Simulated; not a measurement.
**CHAlP (sextet): correlated methods under varied settings**

Aim: run CHAlP (sextet) at one geometry under a spread of methods and options, and see what each costs and gives.

Program: an electronic-structure code, Gaussian basis. Level of theory: the settings change from run to run. These are calculated values, not measurements.

26 further runs of the same task are left out: 13 that didn't finish, 13 set aside as unsound or not needed.

## 1. What is computed

The geometry is a PBE0/def2-TZVP stationary point (not a proven minimum) of the parent state, kept for this charge and spin.

4 atoms, charge 0, spin multiplicity 6.

Atoms are counted from 1 here; the program's logs count them from 0.

Bond lengths: C1–Al2 1.897 Å, Al2–P3 2.151 Å, P3–H4 1.441 Å. Angles: C1–Al2–P3 179.8°, Al2–P3–H4 79.7°.

## 2. CCSD on UHF/STO-3G

The input, in.yaml:

```yaml
crystal:
  periodic: [false, false, false]
  atoms:
    - {symbol: C, position_ang: [0.000000, 0.039970, 2.541179]}
    - {symbol: Al, position_ang: [0.000000, -0.007874, 0.644798]}
    - {symbol: P, position_ang: [0.000000, -0.053217, -1.505512]}
    - {symbol: H, position_ang: [0.000000, 1.369829, -1.277445]}
basis:
  gaussian: {orbitals: STO-3G}
magnetization: {spin_polarized: true, initial_magnetization: 5}
correlation: {method: ccsd, electrons: outside_noble_gas, diis_vectors: 4}
scf: {lower_state_search: off}
```

Run with:

```console
$ dft run in.yaml --threads 1 --pin off --events-out ev --progress --plain --max-ram 2393MiB
```

The log of the run:

```text
Functional definition: HF
  name "HF"
  cite "Fock, Z. Phys. 61, 126 (1930) doi:10.1007/BF01340294"
  parent pbe
  exchange = exact_x
  correlation = 0
these checks for a lower state are left out or cut short: stability, starts, cluster_reference, orbital_swaps, neighbouring_geometries, increment
266 factors; integrals over basis functions are off by at most 5.3e-5 eV
mean field evaluation 1: about -16693.8605 eV, gradient 1.2e1 eV
mean field evaluation 2: about -16693.8952 eV, gradient 1.2e1 eV
mean field evaluation 4: about -16696.1995 eV, gradient 2.6e0 eV
mean field evaluation 8: about -16696.5332 eV, gradient 4.6e-1 eV
mean field evaluation 16: about -16696.6367 eV, gradient 2.4e-5 eV
mean field -16696.63667137 eV, -613.5900802862 hartree, gradient 1.9e-6 eV, S^2 8.796425; 0 other end points of the search recorded, 0 dependent functions left out
11 core orbitals not correlated: weight in the atoms' cores, before any rotation towards them, 0.999 or more for the frozen orbitals, at most 0.001 for the correlated occupied ones
reference -16696.63667137 eV, -613.5900802862 hartree; 9, 4 occupied and 4, 9 virtual orbitals, 266 factors
second order -1.24077370 eV of doubles, -0.00000000 eV of singles
cycle   1  -1.60724561 eV  change   -3.7e-1 eV  update   7.2e-2
cycle   2  -1.89709878 eV  change   -2.9e-1 eV  update   3.7e-2
cycle   3  -1.93267159 eV  change   -3.6e-2 eV  update   1.3e-2
cycle   4  -1.93845220 eV  change   -5.8e-3 eV  update   7.0e-3
cycle   5  -1.94404202 eV  change   -5.6e-3 eV  update   4.1e-3
cycle   6  -1.94440201 eV  change   -3.6e-4 eV  update   3.1e-3
cycle   7  -1.94606505 eV  change   -1.7e-3 eV  update   2.8e-3
cycle   8  -1.94790934 eV  change   -1.8e-3 eV  update   2.3e-3
cycle   9  -1.94968657 eV  change   -1.8e-3 eV  update   1.8e-3
cycle  10  -1.94982759 eV  change   -1.4e-4 eV  update   1.0e-3
cycle  11  -1.94961162 eV  change    2.2e-4 eV  update   5.1e-4
cycle  12  -1.94954228 eV  change    6.9e-5 eV  update   3.0e-4
cycle  13  -1.94952237 eV  change    2.0e-5 eV  update   1.6e-4
cycle  14  -1.94947670 eV  change    4.6e-5 eV  update   9.1e-5
cycle  15  -1.94943856 eV  change    3.8e-5 eV  update   5.3e-5
cycle  16  -1.94942290 eV  change    1.6e-5 eV  update   3.7e-5
cycle  17  -1.94940912 eV  change    1.4e-5 eV  update   3.2e-5
cycle  18  -1.94939638 eV  change    1.3e-5 eV  update   2.7e-5
cycle  19  -1.94936740 eV  change    2.9e-5 eV  update   2.3e-5
cycle  20  -1.94935284 eV  change    1.5e-5 eV  update   1.4e-5
Total energy: -16698.58602421 eV, -613.6617176817 hartree
Checks for a lower state left out: stability, starts, cluster_reference, orbital_swaps, neighbouring_geometries, increment
```

Run time: 0.27 s. Hardware: 1 thread of Arm Neoverse V1, shared host.

From the report: ⟨S²⟩ of the determinant 8.796 (pure sextet: 8.75); correlation -1.9494 eV; T1 0.026; largest double amplitude 0.07.

## 3. MP2 on ROHF/cc-pVDZ

The input, in.yaml:

```yaml
crystal:
  periodic: [false, false, false]
  atoms:
    - {symbol: C, position_ang: [0.000000, 0.039970, 2.541179]}
    - {symbol: Al, position_ang: [0.000000, -0.007874, 0.644798]}
    - {symbol: P, position_ang: [0.000000, -0.053217, -1.505512]}
    - {symbol: H, position_ang: [0.000000, 1.369829, -1.277445]}
basis:
  gaussian: {orbitals: cc-pVDZ}
magnetization: {spin_polarized: false, initial_magnetization: 5}
correlation: {method: mp2, electrons: outside_noble_gas}
```

The command is unchanged.

The log of the run:

```text
Functional definition: HF
  name "HF"
  cite "Fock, Z. Phys. 61, 126 (1930) doi:10.1007/BF01340294"
  parent pbe
  exchange = exact_x
  correlation = 0
552 factors; integrals over basis functions are off by at most 1.2e-3 eV
mean field evaluation 1: about -16892.6437 eV, gradient 1.0e1 eV
mean field evaluation 2: about -16892.6498 eV, gradient 1.0e1 eV
mean field evaluation 4: about -16894.2620 eV, gradient 2.7e0 eV
mean field evaluation 8: about -16894.4800 eV, gradient 4.9e-1 eV
mean field evaluation 16: about -16894.5617 eV, gradient 7.4e-5 eV
mean field evaluation 32: about -16894.5617 eV, gradient 3.8e-4 eV
mean field evaluation 64: about -16893.9990 eV, gradient 3.0e-1 eV
mean field evaluation 96: about -16894.4923 eV, gradient 5.5e-1 eV
mean field evaluation 128: about -16894.3111 eV, gradient 5.3e0 eV
mean field -16894.56170863 eV, -620.8636912469 hartree, gradient 2.0e-6 eV, S^2 8.750000; 12 other end points of the search recorded, 0 dependent functions left out
mean field evaluation 160: about -16894.7303 eV, gradient 7.8e-2 eV
mean field evaluation 192: about -16894.7318 eV, gradient 3.6e-2 eV
11 core orbitals not correlated: weight in the atoms' cores, before any rotation towards them, 1.000 or more for the frozen orbitals, at most 0.000 for the correlated occupied ones
reference -16894.56170863 eV, -620.8636912469 hartree; 9, 4 occupied and 35, 40 virtual orbitals, 552 factors
second order -5.44659825 eV of doubles, -0.09828383 eV of singles
Total energy: -16900.10659071 eV, -621.0674619049 hartree
```

Wall time 5 s (1 thread of Arm Neoverse V1, shared host).

## 4. MP2 on ROHF/def2-SVP

Changes to in.yaml since step 3:

```diff
@@ -8,4 +8,6 @@
 basis:
-  gaussian: {orbitals: cc-pVDZ}
+  gaussian: {orbitals: def2-SVP}
 magnetization: {spin_polarized: false, initial_magnetization: 5}
+hamiltonian: {pseudopotentials: {relativity: scalar}}
 correlation: {method: mp2, electrons: outside_noble_gas}
+output: {forces: true}
```

Launched as before.

The log of the run:

```text
Functional definition: HF
  name "HF"
  cite "Fock, Z. Phys. 61, 126 (1930) doi:10.1007/BF01340294"
  parent pbe
  exchange = exact_x
  correlation = 0
513 factors; integrals over basis functions are off by at most 1.3e-3 eV
mean field evaluation 1: about -16917.6836 eV, gradient 1.0e1 eV
mean field evaluation 2: about -16917.6922 eV, gradient 1.1e1 eV
mean field evaluation 4: about -16919.4211 eV, gradient 2.9e0 eV
mean field evaluation 8: about -16919.6461 eV, gradient 4.1e-1 eV
mean field evaluation 16: about -16919.7047 eV, gradient 1.3e-1 eV
mean field evaluation 32: about -16919.6932 eV, gradient 2.9e-1 eV
mean field evaluation 64: about -16919.6814 eV, gradient 3.5e-1 eV
mean field evaluation 96: about -16919.5158 eV, gradient 2.6e-1 eV
mean field -16919.70495449 eV, -621.7876884896 hartree, gradient 1.8e-6 eV, S^2 8.750000; 11 other end points of the search recorded, 0 dependent functions left out
mean field evaluation 128: about -16919.7827 eV, gradient 7.0e-1 eV
mean field evaluation 160: about -16919.8756 eV, gradient 8.1e-2 eV
mean field evaluation 192: about -16919.8757 eV, gradient 7.3e-2 eV
11 core orbitals not correlated: weight in the atoms' cores, before any rotation towards them, 1.000 or more for the frozen orbitals, at most 0.000 for the correlated occupied ones
reference -16919.70495449 eV, -621.7876884896 hartree; 9, 4 occupied and 35, 40 virtual orbitals, 513 factors
second order -5.35720999 eV of doubles, -0.09905827 eV of singles
the calculation of the forces begins
Total energy: -16925.16122276 eV, -621.9882026500 hartree
Relativity: scalar
Atom 0 at     0.000000     0.039970     2.541179 Å, force     0.000000    -0.812710     0.962802 eV/Å
Atom 1 at     0.000000    -0.007874     0.644798 Å, force    -0.000000     1.804723     2.600615 eV/Å
Atom 2 at     0.000000    -0.053217    -1.505512 Å, force     0.000000    -0.581447    -3.767663 eV/Å
Atom 3 at     0.000000     1.369829    -1.277445 Å, force    -0.000000    -0.410566     0.204246 eV/Å
Dipole moment:     0.000000    -0.247758    -0.129759 e Å
```

Run time: 4.8 s. Hardware: 1 thread of Arm Neoverse V1, shared host.

## 5. BCCD(T) on ROHF/cc-pVDZ

Changes to in.yaml since step 4:

```diff
@@ -8,6 +8,5 @@
 basis:
-  gaussian: {orbitals: def2-SVP}
+  gaussian: {orbitals: cc-pVDZ}
 magnetization: {spin_polarized: false, initial_magnetization: 5}
 hamiltonian: {pseudopotentials: {relativity: scalar}}
-correlation: {method: mp2, electrons: outside_noble_gas}
-output: {forces: true}
+correlation: {method: bccd_t, electrons: valence}
```

Launched as before.

The log of the run:

```text
Functional definition: HF
  name "HF"
  cite "Fock, Z. Phys. 61, 126 (1930) doi:10.1007/BF01340294"
  parent pbe
  exchange = exact_x
  correlation = 0
552 factors; integrals over basis functions are off by at most 1.2e-3 eV
mean field evaluation 1: about -16923.6248 eV, gradient 1.0e1 eV
mean field evaluation 2: about -16923.6308 eV, gradient 1.0e1 eV
mean field evaluation 4: about -16925.2364 eV, gradient 2.7e0 eV
mean field evaluation 8: about -16925.4524 eV, gradient 4.7e-1 eV
mean field evaluation 16: about -16925.5320 eV, gradient 1.5e-4 eV
mean field evaluation 32: about -16925.5312 eV, gradient 2.2e-1 eV
mean field evaluation 64: about -16924.1564 eV, gradient 8.1e0 eV
mean field evaluation 96: about -16925.5310 eV, gradient 1.6e-1 eV
mean field evaluation 128: about -16925.5178 eV, gradient 8.8e-1 eV
mean field evaluation 160: about -16924.9562 eV, gradient 2.5e-2 eV
mean field evaluation 192: about -16925.3402 eV, gradient 1.7e-1 eV
mean field evaluation 224: about -16925.3286 eV, gradient 2.4e-1 eV
mean field evaluation 256: about -16925.3407 eV, gradient 4.1e-1 eV
mean field evaluation 288: about -16920.0140 eV, gradient 9.8e-4 eV
mean field evaluation 320: about -16919.7047 eV, gradient 8.6e-4 eV
mean field evaluation 352: about -16919.2100 eV, gradient 5.1e0 eV
mean field evaluation 384: about -16923.0815 eV, gradient 2.0e0 eV
mean field evaluation 416: about -16923.1461 eV, gradient 1.1e0 eV
mean field evaluation 448: about -16922.5957 eV, gradient 1.5e-3 eV
mean field evaluation 480: about -16923.0260 eV, gradient 5.2e0 eV
mean field evaluation 512: about -16920.4035 eV, gradient 1.7e-1 eV
mean field evaluation 544: about -16919.6704 eV, gradient 9.3e-1 eV
mean field evaluation 576: about -16922.5831 eV, gradient 6.0e-1 eV
mean field evaluation 608: about -16919.7047 eV, gradient 2.3e-3 eV
mean field evaluation 640: about -16925.5319 eV, gradient 5.1e-2 eV
mean field evaluation 672: about -16923.5985 eV, gradient 9.2e-1 eV
mean field -16925.53196766 eV, -622.0018272737 hartree, gradient 1.3e-6 eV, S^2 8.750000; 16 other end points of the search recorded, 0 dependent functions left out
mean field evaluation 704: about -16925.4319 eV, gradient 2.9e0 eV
mean field evaluation 736: about -16925.2554 eV, gradient 6.1e-1 eV
determinant -16925.53196766 eV, -622.0018272737 hartree, with singles and doubles -16932.30490707 eV, -622.2507282065 hartree
determinant -16925.09130467 eV, -621.9856332077 hartree, with singles and doubles -16931.81546257 eV, -622.2327414526 hartree
determinant -16924.95621701 eV, -621.9806688279 hartree, with singles and doubles -16931.67830009 eV, -622.2277008247 hartree
determinant -16923.68017111 eV, -621.9337750060 hartree, with singles and doubles -16930.39443920 eV, -622.1805198069 hartree
determinant -16922.59573151 eV, -621.8939225856 hartree, with singles and doubles -16929.35389801 eV, -622.1422806237 hartree
determinant -16925.53196766 eV, -622.0018272737 hartree, with singles and doubles -16932.35849101 eV, -622.2526973797 hartree
determinant -16925.09130467 eV, -621.9856332077 hartree, with singles and doubles -16931.81574872 eV, -622.2327519686 hartree
mean field evaluation 768: about -16925.5312 eV, gradient 1.0e-1 eV
11 core orbitals not correlated: weight in the atoms' cores, before any rotation towards them, 1.000 or more for the frozen orbitals, at most 0.000 for the correlated occupied ones
reference -16925.53196766 eV, -622.0018272737 hartree; 9, 4 occupied and 35, 40 virtual orbitals, 552 factors
second order -5.45483145 eV of doubles, -0.09872798 eV of singles
cycle   1  -6.85879506 eV  change   -3.2e-2 eV  update   5.0e-2
cycle   2  -6.83967610 eV  change    1.9e-2 eV  update   1.4e-2
cycle   3  -6.82872401 eV  change    1.1e-2 eV  update   6.6e-3
cycle   4  -6.82766798 eV  change    1.1e-3 eV  update   3.5e-3
cycle   5  -6.82814920 eV  change   -4.8e-4 eV  update   2.4e-3
cycle   6  -6.82839427 eV  change   -2.5e-4 eV  update   1.9e-3
cycle   7  -6.82861442 eV  change   -2.2e-4 eV  update   1.7e-3
cycle   8  -6.82877577 eV  change   -1.6e-4 eV  update   1.4e-3
cycle   9  -6.82835121 eV  change    4.2e-4 eV  update   8.6e-4
cycle  10  -6.82798683 eV  change    3.6e-4 eV  update   4.0e-4
cycle  11  -6.82796630 eV  change    2.1e-5 eV  update   1.7e-4
cycle  12  -6.82799932 eV  change   -3.3e-5 eV  update   8.8e-5
cycle  13  -6.82798656 eV  change    1.3e-5 eV  update   4.2e-5
cycle  14  -6.82797059 eV  change    1.6e-5 eV  update   2.2e-5
cycle  15  -6.82797572 eV  change   -5.1e-6 eV  update   1.1e-5
perturbative correction -0.24736307 eV, -0.0090904251 hartree
Total energy: -16932.60730644 eV, -622.2618411782 hartree
Relativity: scalar
```

Wall time 21 s (1 thread of Arm Neoverse V1, shared host).

From the report: correlation -7.0753 eV; largest double amplitude 0.06.

## 6. BCCD(T) on ROHF/cc-pVDZ

Changes to in.yaml since step 5:

```diff
@@ -10,3 +10,4 @@
 magnetization: {spin_polarized: false, initial_magnetization: 5}
-hamiltonian: {pseudopotentials: {relativity: scalar}}
-correlation: {method: bccd_t, electrons: valence}
+correlation: {method: bccd_t, electrons: outside_noble_gas, diis_vectors: 4}
+accuracy: high
+output: {forces: true}
```

Same command.

The log of the run:

```text
Functional definition: HF
  name "HF"
  cite "Fock, Z. Phys. 61, 126 (1930) doi:10.1007/BF01340294"
  parent pbe
  exchange = exact_x
  correlation = 0
1156 factors; integrals over basis functions are off by at most 3.6e-9 eV
mean field evaluation 1: about -16892.6401 eV, gradient 1.0e1 eV
mean field evaluation 2: about -16892.6488 eV, gradient 1.0e1 eV
mean field evaluation 4: about -16894.2620 eV, gradient 2.7e0 eV
mean field evaluation 8: about -16894.4803 eV, gradient 4.9e-1 eV
mean field evaluation 16: about -16894.5618 eV, gradient 1.6e-4 eV
mean field evaluation 32: about -16894.5501 eV, gradient 2.2e-1 eV
mean field evaluation 64: about -16894.3482 eV, gradient 1.5e-1 eV
mean field evaluation 96: about -16893.9879 eV, gradient 4.8e-2 eV
mean field evaluation 128: about -16894.4927 eV, gradient 5.5e-1 eV
mean field evaluation 160: about -16894.3110 eV, gradient 5.3e0 eV
mean field evaluation 192: about -16889.0384 eV, gradient 1.7e-3 eV
mean field evaluation 224: about -16894.2917 eV, gradient 1.5e0 eV
mean field evaluation 256: about -16894.3581 eV, gradient 2.3e-1 eV
mean field evaluation 288: about -16894.3514 eV, gradient 2.4e-1 eV
mean field evaluation 320: about -16888.7378 eV, gradient 7.1e-3 eV
mean field evaluation 352: about -16892.2359 eV, gradient 2.6e0 eV
mean field evaluation 384: about -16892.2331 eV, gradient 2.6e-1 eV
mean field evaluation 416: about -16892.3052 eV, gradient 1.8e0 eV
mean field evaluation 448: about -16891.6480 eV, gradient 4.3e-2 eV
mean field evaluation 480: about -16893.9879 eV, gradient 4.5e-2 eV
mean field evaluation 512: about -16889.4238 eV, gradient 3.6e-1 eV
mean field evaluation 544: about -16892.7291 eV, gradient 6.0e-4 eV
mean field evaluation 576: about -16891.1913 eV, gradient 6.0e0 eV
mean field evaluation 608: about -16888.7378 eV, gradient 3.8e-3 eV
mean field evaluation 640: about -16894.5618 eV, gradient 2.3e-2 eV
mean field evaluation 672: about -16894.1145 eV, gradient 6.2e-2 eV
mean field -16894.56179690 eV, -620.8636944908 hartree, gradient 1.9e-8 eV, S^2 8.750000; 16 other end points of the search recorded, 0 dependent functions left out
mean field evaluation 704: about -16894.7318 eV, gradient 3.9e-2 eV
mean field evaluation 736: about -16894.5648 eV, gradient 1.5e0 eV
determinant -16894.56179690 eV, -620.8636944908 hartree, with singles and doubles -16901.32421391 eV, -621.1122087322 hartree
determinant -16894.12370062 eV, -620.8475947494 hartree, with singles and doubles -16900.84261744 eV, -621.0945103882 hartree
determinant -16893.98793619 eV, -620.8426054987 hartree, with singles and doubles -16900.70506979 eV, -621.0894556053 hartree
determinant -16892.72906473 eV, -620.7963428259 hartree, with singles and doubles -16899.43504339 eV, -621.0427829961 hartree
determinant -16891.64802545 eV, -620.7566153650 hartree, with singles and doubles -16898.40530564 eV, -621.0049408318 hartree
determinant -16894.56179690 eV, -620.8636944908 hartree, with singles and doubles -16901.37781718 eV, -621.1141786160 hartree
determinant -16894.12370062 eV, -620.8475947494 hartree, with singles and doubles -16900.84276401 eV, -621.0945157748 hartree
mean field evaluation 768: about -16894.5618 eV, gradient 1.1e-5 eV
11 core orbitals not correlated: weight in the atoms' cores, before any rotation towards them, 1.000 or more for the frozen orbitals, at most 0.000 for the correlated occupied ones
reference -16894.56179690 eV, -620.8636944908 hartree; 9, 4 occupied and 35, 40 virtual orbitals, 1156 factors
second order -5.44661207 eV of doubles, -0.09828345 eV of singles
cycle   1  -6.84822552 eV  change   -3.2e-2 eV  update   5.0e-2
cycle   2  -6.82898513 eV  change    1.9e-2 eV  update   1.4e-2
cycle   3  -6.81812728 eV  change    1.1e-2 eV  update   6.5e-3
cycle   4  -6.81708989 eV  change    1.0e-3 eV  update   3.5e-3
cycle   5  -6.81756543 eV  change   -4.8e-4 eV  update   2.3e-3
cycle   6  -6.81778201 eV  change   -2.2e-4 eV  update   1.9e-3
cycle   7  -6.81817877 eV  change   -4.0e-4 eV  update   1.7e-3
cycle   8  -6.81816132 eV  change    1.7e-5 eV  update   1.4e-3
cycle   9  -6.81794845 eV  change    2.1e-4 eV  update   9.4e-4
cycle  10  -6.81753659 eV  change    4.1e-4 eV  update   5.0e-4
cycle  11  -6.81738793 eV  change    1.5e-4 eV  update   2.5e-4
cycle  12  -6.81741046 eV  change   -2.3e-5 eV  update   1.2e-4
cycle  13  -6.81741558 eV  change   -5.1e-6 eV  update   7.0e-5
cycle  14  -6.81742449 eV  change   -8.9e-6 eV  update   4.0e-5
cycle  15  -6.81741769 eV  change    6.8e-6 eV  update   2.5e-5
cycle  16  -6.81741653 eV  change    1.2e-6 eV  update   1.4e-5
cycle  17  -6.81741039 eV  change    6.1e-6 eV  update   1.1e-5
cycle  18  -6.81740743 eV  change    3.0e-6 eV  update   8.0e-6
cycle  19  -6.81740659 eV  change    8.4e-7 eV  update   5.9e-6
cycle  20  -6.81740591 eV  change    6.8e-7 eV  update   4.5e-6
cycle  21  -6.81740652 eV  change   -6.0e-7 eV  update   2.9e-6
cycle  22  -6.81740610 eV  change    4.2e-7 eV  update   1.9e-6
cycle  23  -6.81740624 eV  change   -1.4e-7 eV  update   1.2e-6
cycle  24  -6.81740616 eV  change    7.8e-8 eV  update   7.6e-7
cycle  25  -6.81740586 eV  change    3.0e-7 eV  update   4.9e-7
cycle  26  -6.81740577 eV  change    9.6e-8 eV  update   1.8e-7
cycle  27  -6.81740576 eV  change    7.5e-9 eV  update   1.0e-7
cycle  28  -6.81740563 eV  change    1.4e-7 eV  update   7.2e-8
cycle  29  -6.81740564 eV  change   -1.4e-8 eV  update   1.6e-7
cycle  30  -6.81740559 eV  change    5.0e-8 eV  update   1.1e-7
cycle  31  -6.81740559 eV  change   -1.9e-9 eV  update   9.0e-8
cycle  32  -6.81740558 eV  change    9.4e-9 eV  update   6.6e-8
cycle  33  -6.81740558 eV  change    3.0e-9 eV  update   3.1e-8
cycle  34  -6.81740557 eV  change    6.6e-9 eV  update   1.6e-8
cycle  35  -6.81740557 eV  change    3.7e-9 eV  update   9.0e-9
cycle  36  -6.81740557 eV  change   8.3e-10 eV  update   4.2e-9
cycle  37  -6.81740557 eV  change   2.8e-10 eV  update   2.2e-9
cycle  38  -6.81740557 eV  change  -2.7e-10 eV  update   1.4e-9
perturbative correction -0.24660123 eV, -0.0090624282 hartree
the calculation of the forces begins
Total energy: -16901.62580370 eV, -621.1232919526 hartree
Atom 0 at     0.000000     0.039970     2.541179 Å, force    -0.000000    -0.350657     1.657711 eV/Å
Atom 1 at     0.000000    -0.007874     0.644798 Å, force     0.000000     0.796765     2.749166 eV/Å
Atom 2 at     0.000000    -0.053217    -1.505512 Å, force    -0.000000    -0.510791    -4.427895 eV/Å
Atom 3 at     0.000000     1.369829    -1.277445 Å, force     0.000000     0.064683     0.021019 eV/Å
Dipole moment:    -0.000000    -0.070640    -0.187214 e Å
```

It took 60 s on 1 thread of Arm Neoverse V1, shared host; peak memory 0.45 GiB.

From the report: correlation -7.0640 eV; largest double amplitude 0.06.

(Continued in part 2 of 2.)
